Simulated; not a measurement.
We consider spinel CdIn2S4, described by PBEsol (PAW).

Numerical settings: plane-wave cutoff 520 eV, 6×6×6 k mesh, Fermi–Dirac smearing 0.01 eV, scalar-relativistic PAW data made under PBE.

Computed points:

| V (Å³/atom) | E − E_lowest (meV/atom) | P (GPa) |
|---|---|---|
| 21.893 | 8.84 | 3.24 |
| 22.349 | 2.10 | 1.52 |
| 22.806 | 0.00 | -0.01 |
| 23.262 | 2.03 | -1.38 |
| 23.718 | 7.73 | -2.60 |

Question: Estimate the bulk modulus and its pressure derivative from these points.

Answer: V0 = 22.801 Å³/atom, B0 = 72.5 GPa, B′ = 4.8 (fit to the energies at full precision).

Shape and atoms are relaxed at each volume.

Measured, for comparison: bulk modulus 78 GPa (temperature not stated, no zero-point or thermal correction, high-pressure X-ray diffraction (their note d); as tabulated in Krasnenko and Brik (2014), arXiv:1310.3228); equilibrium volume per atom 22.73 Å³/atom (temperature not stated, no zero-point or thermal correction; as tabulated in Krasnenko and Brik (2014), arXiv:1310.3228). Computed (rounded) less measured: bulk modulus -7 %, equilibrium volume per atom +0.3 %.

Note: the bulk modulus comes from volumes at which shape and atoms were relaxed.

Spin–orbit coupling is not included.

The program is an electronic-structure code.
